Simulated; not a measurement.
Computed properties of WC

WC:
```cif
data_CW
_chemical_formula_sum 'W1 C1'
_space_group_name_H-M_alt 'P-6m2'
_space_group_IT_number 187
_space_group_name_Hall 'P -6 2'
_cell_length_a 2.91207
_cell_length_b 2.91207
_cell_length_c 2.83625
_cell_angle_alpha 90.000
_cell_angle_beta 90.000
_cell_angle_gamma 120.000
loop_
_atom_site_label
_atom_site_type_symbol
_atom_site_symmetry_multiplicity
_atom_site_Wyckoff_symbol
_atom_site_fract_x
_atom_site_fract_y
_atom_site_fract_z
_atom_site_occupancy
W1 W 1 a 0.00000 0.00000 0.00000 1
C1 C 1 f 0.66667 0.33333 0.50000 1
```

Space group P-6m2 (No. 187); conventional cell a = b = 2.912 Å, c = 2.836 Å, α = β = 90.00°, γ = 120.00°.

Method: plane-wave PAW r²SCAN. The cell and atoms are relaxed at this level. Other levels are named where they apply.

### Cell and energy

```
Quantity                                                      Result
-----------------------------------------------------  -------------
Volume per atom                                             10.41 Å³
Density                                                  15.61 g/cm³
Formation energy from the elements (no fitted shifts)  -0.18 eV/atom
```

### Electronic structure

```
Quantity                                                                     Value
------------------------------------  --------------------------------------------
Electronic character                                             metallic (no gap)
Density of states at the Fermi level  0.13 states/eV per atom (mean over ±0.08 eV)
Gap with spin–orbit coupling                                       none (metallic)
```

### Mechanics

```
Quantity                              Value
----------------------------------  -------
Bulk modulus (Birch–Murnaghan fit)  400 GPa
Pressure derivative B′                  4.2
```

### Charges

```
Quantity                   Result
-------------  ------------------
Bader charges  W +1.48, C -1.48 e
```

Measured values beside these (the calculation is for a static lattice, so differences also hold thermal and zero-point effects unless the basis says static lattice):

```tsv
quantity	measured	r²SCAN	basis and source
ΔH_f (eV/atom)	-0.21	-0.18	room temperature; 298 K; as given in Amanda Wang, Ryan Kingsbury, Matthew McDermott et al., Scientific Reports (2021), doi:10.1038/s41598-021-94550-5
```

The cell was relaxed with r²SCAN under the symmetry of its start. No spin polarisation was allowed. The references are the lowest solids computed at this level, not always the standard phases. Spin–orbit coupling is left out wherever it is not named.

Potentials: the later of the program's two PAW sets.
